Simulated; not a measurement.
In DFT-PBEsol with PAW potentials, In in the body-centred tetragonal structure (I4/mmm) relaxes to a = 3.373 Å, c = 4.492 Å. In has 12 nearest neighbours from 3.28 Å (cuboctahedral).

Electronic character: metallic (no gap).

Measured, for comparison: V (Å³/atom) 25.70 [static lattice; 0 K; as given in K. Lejaeghere, V. Van Speybroeck, G. Van Oost et al., Critical reviews in solid state and materials sciences (2013), arXiv:1204.2733] against 25.56. The calculation is for a static lattice.

Its axis ratio c/a = 1.33 departs by over 6 % from that of the usual cell of this phase: another minimum, or an error of the functional. Symmetry was held in the PBEsol relaxation; whether a distortion lowers the energy is not shown. Axis ratios of metals converge slowly with the k-mesh, so a and c are less sure than the volume. Spin–orbit coupling is left out wherever it is not named.

Potentials: the earlier of the program's two PAW sets. The files were generated under PBE; for other functionals the program regenerates the frozen cores, and for LDA and PBEsol the local potential too.
